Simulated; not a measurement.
In the unnamed program at the LDA level (PAW), TiSe₂ in the CdI2 type structure (P-3m1) relaxes to a = 3.439 Å, c = 5.802 Å. Se has 3 nearest neighbours from 2.51 Å (trigonal pyramidal); Ti has 6 nearest neighbours from 2.51 Å (octahedral). Against the elements it lies at -1.15 eV/atom, with no fitted shifts.

Electronic character: metallic (no gap).

The bulk modulus is 42.4 GPa. The relaxed-ion elastic constants in GPa are C11 = 126, C12 = 29.1, C13 = 21.2, C14 = -6.6, C33 = 63.3, C44 = 22.4. The elastic constants imply a Debye temperature near 288 K. The highest mode at Γ lies at 316 cm⁻¹.

Measured, for comparison: a (Å) 3.536 [temperature not stated; as given in Torbjörn Björkman, The Journal of Chemical Physics (2014), arXiv:1406.2436] against 3.439; c (Å) 5.996 [temperature not stated; as given in Torbjörn Björkman, The Journal of Chemical Physics (2014), arXiv:1406.2436] against 5.802; C33 (GPa) 39.0 [temperature not stated; sources disagree; as given in T Björkman, A Gulans, A V Krasheninnikov et al., Journal of Physics Condensed Matter (2012), arXiv:1206.3542] against 63.3. The calculation is for a static lattice.

The cell was relaxed with LDA under the symmetry of its start; of distortions, only those at the zone centre were tested. No spin polarisation was allowed. A crystal of weakly bound layers computed without a dispersion correction: the cell and the soft elastic constants depend strongly on that. As this level gives no gap, shear constants depend on the k-mesh and smearing (Fermi–Dirac, 0.1 eV here). As this level gives no gap, phonon frequencies hold no LO–TO term and depend on the k-mesh and smearing (Fermi–Dirac, 0.1 eV here). The references are the lowest solids computed at this level, not always the standard phases. Spin–orbit coupling is left out wherever it is not named.

Potentials: the later of the program's two PAW sets.
